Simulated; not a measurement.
# C₃H₁₀Si: one molecule under many settings, part 2 of 2

Gaussian basis; the settings change from run to run.

## Step 8: B97M-V/cc-pVTZ

in.yaml

```yaml
crystal:
  periodic: [false, false, false]
  atoms:
    - {symbol: C, position_ang: [-0.718018, 0.934386, -0.956339]}
    - {symbol: C, position_ang: [-0.355039, 0.100900, 0.269473]}
    - {symbol: C, position_ang: [0.763771, 0.753641, 1.076462]}
    - {symbol: Si, position_ang: [0.100059, -1.660352, -0.219162]}
    - {symbol: H, position_ang: [-1.545734, 0.497142, -1.520328]}
    - {symbol: H, position_ang: [-1.012081, 1.948291, -0.666098]}
    - {symbol: H, position_ang: [0.134377, 1.025663, -1.636768]}
    - {symbol: H, position_ang: [-1.243250, 0.018745, 0.909630]}
    - {symbol: H, position_ang: [1.680120, 0.836417, 0.483713]}
    - {symbol: H, position_ang: [1.004190, 0.186454, 1.979156]}
    - {symbol: H, position_ang: [0.483532, 1.766218, 1.384482]}
    - {symbol: H, position_ang: [0.408903, -2.480613, 0.984931]}
    - {symbol: H, position_ang: [1.302864, -1.647104, -1.099241]}
    - {symbol: H, position_ang: [-1.016696, -2.308987, -0.960910]}
basis:
  gaussian: {orbitals: cc-pVTZ}
hamiltonian: {xc: {name: B97M-V}}
output: {forces: true}
```

Started as:

```console
$ dft run in.yaml --threads 4 --pin off --events-out ev --progress --plain --max-ram 10444MiB
```

The log of the run:

```text
Functional definition: B97M-V
  name "B97M-V"
  cite "Mardirossian & Head-Gordon, J. Chem. Phys. 142, 074111 (2015) doi:10.1063/1.4907719"
  cite "Becke, J. Chem. Phys. 107, 8554 (1997) doi:10.1063/1.475007"
  cite "Vydrov & Van Voorhis, J. Chem. Phys. 133, 244103 (2010) doi:10.1063/1.3521275"
  # Of w^i u^j: cxij and so on, Table III.
  parameter cx00 = 1.000
  parameter cx01 = 1.308
  parameter cx02 = 1.901
  parameter cx10 = 0.416
  parameter cx11 = 3.070
  parameter css00 = 1.000
  parameter css02 = -1.855
  parameter css10 = -5.668
  parameter css32 = -20.497
  parameter css42 = -20.364
  parameter cos00 = 1.000
  parameter cos01 = 1.573
  parameter cos03 = -6.298
  parameter cos10 = 2.535
  parameter cos32 = -6.427
  parameter b = 6.0
  parameter c = 0.01
  gx(w, u) = cx00 + cx01*u + cx02*u^2 + (cx10 + cx11*u)*w
  gss(w, u) = css00 + css02*u^2 + css10*w + (css32*w^3 + css42*w^4)*u^2
  gos(w, u) = cos00 + cos01*u + cos03*u^3 + cos10*w + cos32*w^3*u^2
  exchange = spin_sum(e_x_unif_s*gx(b97_w, b97_u_x))
  correlation = spin_sum(e_c_pw_mod_same_spin*gss(b97_w, b97_u_same))
      + integral(e_c_pw_mod_opposite_spin*gos(b97_w_opposite, b97_u_opposite)) + vv10(b, c)
1367 factors; their error is unknown
mean field evaluation 1: about -11141.1740 eV, gradient 6.4e1 eV
mean field evaluation 2: about -11126.1766 eV, gradient 9.7e1 eV
mean field evaluation 4: about -11151.4311 eV, gradient 5.4e0 eV
mean field evaluation 8: about -11151.5028 eV, gradient 8.0e-2 eV
mean field evaluation 16: about -11151.4592 eV, gradient 9.6e-5 eV
mean field -11151.45920584 eV, -409.8085670842 hartree, gradient 2.1e-5 eV, S^2 0.000000; 0 other end points of the search recorded, 0 dependent functions left out
the calculation of the forces begins
reference -11151.45927230 eV, -409.8085695263 hartree; 21, 21 occupied and 243, 243 virtual orbitals, 1367 factors
Total energy: -11151.45927230 eV, -409.8085695263 hartree
Atom 0 at    -0.718018     0.934386    -0.956339 Å, force    -0.033721     0.065914    -0.090904 eV/Å
Atom 1 at    -0.355039     0.100900     0.269473 Å, force    -0.111161     0.042223     0.084788 eV/Å
Atom 2 at     0.763771     0.753641     1.076462 Å, force     0.081143     0.051863     0.066795 eV/Å
Atom 3 at     0.100059    -1.660352    -0.219162 Å, force    -0.017287    -0.000369     0.012603 eV/Å
Atom 4 at    -1.545734     0.497142    -1.520328 Å, force     0.165828     0.095058     0.105268 eV/Å
Atom 5 at    -1.012081     1.948291    -0.666098 Å, force     0.058452    -0.183331    -0.060424 eV/Å
Atom 6 at     0.134377     1.025663    -1.636768 Å, force    -0.156482    -0.014277     0.127710 eV/Å
Atom 7 at    -1.243250     0.018745     0.909630 Å, force     0.149043     0.019944    -0.106820 eV/Å
Atom 8 at     1.680120     0.836417     0.483713 Å, force    -0.170607    -0.012312     0.108066 eV/Å
Atom 9 at     1.004190     0.186454     1.979156 Å, force    -0.040034     0.120132    -0.177817 eV/Å
Atom 10 at     0.483532     1.766218     1.384482 Å, force     0.059890    -0.183555    -0.058316 eV/Å
Atom 11 at     0.408903    -2.480613     0.984931 Å, force     0.003200    -0.000709    -0.014877 eV/Å
Atom 12 at     1.302864    -1.647104    -1.099241 Å, force    -0.003541     0.001436     0.003030 eV/Å
Atom 13 at    -1.016696    -2.308987    -0.960910 Å, force     0.015277    -0.002018     0.000899 eV/Å
Dipole moment:    -0.066459     0.202191     0.066488 e Å
```

Wall time 7.5 s (4 threads of AMD EPYC 7B13, shared host); peak memory 0.43 GiB.

Largest force 0.218 eV/Å, dipole 1.07 D.

## Step 9: rPW86-PBE/def2-TZVPD

Options: D4 dispersion.

in.yaml, as its differences from that of step 8:

```diff
@@ -18,4 +18,4 @@
 basis:
-  gaussian: {orbitals: cc-pVTZ}
-hamiltonian: {xc: {name: B97M-V}}
+  gaussian: {orbitals: def2-TZVPD}
+hamiltonian: {xc: {name: rPW86-PBE}, dispersion: d4}
 output: {forces: true}
```

Launched as before.

The log of the run:

```text
Functional definition: rPW86-PBE
  name "rPW86-PBE"
  cite "Murray, Lee & Langreth, J. Chem. Theory Comput. 5, 2754 (2009) doi:10.1021/ct900365q"
  cite "Perdew, Burke & Ernzerhof, Phys. Rev. Lett. 77, 3865 (1996) doi:10.1103/PhysRevLett.77.3865"
  parent pbe
  exchange = rpw86_x
  correlation = pbe_c
1307 factors; their error is unknown
mean field evaluation 1: about -11152.6819 eV, gradient 8.3e1 eV
mean field evaluation 2: about -11104.3699 eV, gradient 1.5e2 eV
mean field evaluation 4: about -11168.9835 eV, gradient 1.4e1 eV
mean field evaluation 8: about -11169.4080 eV, gradient 4.1e-1 eV
mean field evaluation 16: about -11169.3562 eV, gradient 8.9e-3 eV
mean field -11169.35615919 eV, -410.4662679888 hartree, gradient 8.6e-5 eV, S^2 0.000000; 0 other end points of the search recorded, 0 dependent functions left out
the calculation of the forces begins
reference -11169.35630369 eV, -410.4662732988 hartree; 21, 21 occupied and 223, 223 virtual orbitals, 1307 factors
Total energy: -11169.66401670 eV, -410.4775815435 hartree
Atom 0 at    -0.718018     0.934386    -0.956339 Å, force    -0.073318     0.103931    -0.162348 eV/Å
Atom 1 at    -0.355039     0.100900     0.269473 Å, force    -0.110671    -0.080021     0.073565 eV/Å
Atom 2 at     0.763771     0.753641     1.076462 Å, force     0.139790     0.077910     0.129991 eV/Å
Atom 3 at     0.100059    -1.660352    -0.219162 Å, force     0.034137    -0.222074    -0.044603 eV/Å
Atom 4 at    -1.545734     0.497142    -1.520328 Å, force    -0.103290    -0.039190    -0.079873 eV/Å
Atom 5 at    -1.012081     1.948291    -0.666098 Å, force    -0.040838     0.135208     0.022455 eV/Å
Atom 6 at     0.134377     1.025663    -1.636768 Å, force     0.099527     0.021187    -0.094333 eV/Å
Atom 7 at    -1.243250     0.018745     0.909630 Å, force    -0.111432    -0.006595     0.080687 eV/Å
Atom 8 at     1.680120     0.836417     0.483713 Å, force     0.122017     0.018431    -0.063727 eV/Å
Atom 9 at     1.004190     0.186454     1.979156 Å, force     0.040478    -0.056671     0.117162 eV/Å
Atom 10 at     0.483532     1.766218     1.384482 Å, force    -0.022420     0.133018     0.047495 eV/Å
Atom 11 at     0.408903    -2.480613     0.984931 Å, force     0.018011    -0.046478     0.054608 eV/Å
Atom 12 at     1.302864    -1.647104    -1.099241 Å, force     0.058001    -0.000527    -0.042228 eV/Å
Atom 13 at    -1.016696    -2.308987    -0.960910 Å, force    -0.049993    -0.038130    -0.038851 eV/Å
Dipole moment:    -0.059239     0.171808     0.058513 e Å
```

Run time: 6 s. Hardware: 4 threads of AMD EPYC 7B13, shared host; peak memory 0.37 GiB.

Largest force 0.229 eV/Å, dipole 0.92 D.

## Step 10: PBE0/def2-mTZVPP

Options: D4 dispersion, high accuracy.

in.yaml, as its differences from that of step 9:

```diff
@@ -18,4 +18,4 @@
 basis:
-  gaussian: {orbitals: def2-TZVPD}
-hamiltonian: {xc: {name: rPW86-PBE}, dispersion: d4}
-output: {forces: true}
+  gaussian: {orbitals: def2-mTZVPP}
+hamiltonian: {xc: {name: PBE0}, dispersion: d4}
+accuracy: high
```

The command is unchanged.

The log of the run:

```text
Functional definition: PBE0
  name "PBE0"
  cite "Adamo & Barone, J. Chem. Phys. 110, 6158 (1999) doi:10.1063/1.478522"
  cite "Perdew, Burke & Ernzerhof, Phys. Rev. Lett. 77, 3865 (1996) doi:10.1103/PhysRevLett.77.3865"
  parent pbe
  parameter a = 0.25
  parameter kappa = 0.804
  parameter beta = 0.06672455060314922
  exchange = (1 - a)*pbe_x(kappa = kappa, mu = beta*pi^2/3) + a*exact_x
  correlation = pbe_c(beta = beta)
3091 factors; integrals over basis functions are off by at most 4.2e-9 eV
mean field evaluation 1: about -11136.9218 eV, gradient 6.0e1 eV
mean field evaluation 2: about -11130.8196 eV, gradient 7.5e1 eV
mean field evaluation 4: about -11145.2389 eV, gradient 3.1e0 eV
mean field evaluation 8: about -11145.5176 eV, gradient 9.9e-2 eV
mean field evaluation 16: about -11145.5177 eV, gradient 7.3e-6 eV
mean field -11145.51768180 eV, -409.5902201029 hartree, gradient 5.4e-8 eV, S^2 0.000000; 0 other end points of the search recorded, 0 dependent functions left out
reference -11145.51768508 eV, -409.5902202235 hartree; 21, 21 occupied and 113, 113 virtual orbitals, 3091 factors
Total energy: -11145.74646463 eV, -409.5986277169 hartree
```

It took 4 s on 4 threads of AMD EPYC 7B13, shared host; peak memory 0.64 GiB.

## Step 11: All runs side by side

| level | charge | multiplicity | geometry | functions | energy (eV) | time |
| --- | --- | --- | --- | --- | --- | --- |
| BHLYP/def2-mTZVP | 0 | 1 | relaxed | 109 | -11150.507 | 2.5 s |
| BLYP/6-31++G** | 0 | 1 | relaxed | 140 | -11149.139 | 4.5 s |
| wPBEh/6-31G* | 0 | 1 | relaxed | 84 | -11144.551 | 0.95 s |
| RPBE/aug-cc-pVDZ | 0 | 1 | scaled | 186 | -11143.371 | 2.2 s |
| PBE0-DH/def2-mTZVPP | 0 | 1 | relaxed | 134 | -11144.915 | 2.5 s |
| r2SCAN0/def2-TZVPD | 0 | 3 | relaxed | 244 | -11143.186 | 16 s |
| B97M-V/cc-pVTZ | 0 | 1 | relaxed | 264 | -11151.459 | 7.5 s |
| rPW86-PBE/def2-TZVPD | 0 | 1 | relaxed | 244 | -11169.664 | 6 s |
| PBE0/def2-mTZVPP | 0 | 1 | relaxed | 134 | -11145.746 | 4 s |

## Step 12: Results

What follows sums up all 2 parts.

| quantity | value |
| --- | --- |
| runs | 9 |
| quickest | wPBEh/6-31G*, 0.95 s |
| slowest | r2SCAN0/def2-TZVPD, 16 s |
| spread of total energies, same state and geometry | 25.1 eV |
| dipole, same state and geometry | 0.83 to 1.07 D |

**Reading.** Run time spans a factor of 17, from wPBEh/6-31G* to r2SCAN0/def2-TZVPD. The jobs differ in tasks and options as well as level. Total energies at one charge and spin differ by 25 eV between levels, so only differences within one level mean anything. At the PBE0-D4/def2-TZVP geometry and in the same state, runs without warnings or point charges leave forces up to 0.44 eV/Å (BLYP/6-31++G**), against 4.0 eV/Å where the atoms were moved. At that geometry and state the dipole changes by 29 % between the lowest and highest value.
